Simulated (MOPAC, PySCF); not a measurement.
# Equilibrium lattice constant a of rock-salt LiH: levels of theory against measurement

Reference value: 3.979 Å (measured, static lattice: zero-point anharmonic expansion removed; as tabulated in Mejia-Rodriguez and Trickey (2018), arXiv:1807.09216).

Q: Put these levels in order of the equilibrium lattice constant a that they give for rock-salt LiH, smallest first: CCSD(T) (PySCF), Hartree–Fock (PySCF), PBE0 (PySCF), PM7 semi-empirical Hartree-Fock (MOPAC).

A: PBE0 (3.999 Å), CCSD(T) (4.024 Å), Hartree–Fock (4.097 Å), PM7 semi-empirical Hartree-Fock (MOPAC) (4.185 Å)

Errors against the reference: PM7 semi-empirical Hartree-Fock (MOPAC) +5.18 %, PBE0 +0.50 %, Hartree–Fock +2.97 %, CCSD(T) +1.13 %.

The PBE0, CCSD(T) and Hartree–Fock values each carry a rough numerical bar of 0.02 Å, so the order of PBE0 and CCSD(T) is not settled beyond these bars. The CCSD(T) run leaves the Li 1s shell out of the correlation, which is part of what its difference from measurement contains. PM7 semi-empirical Hartree-Fock (MOPAC): the method was fitted mainly to molecules. PM7 semi-empirical Hartree-Fock (MOPAC): the run uses a supercell at the zone centre in place of a k mesh.

Differences are worked out from the printed values.
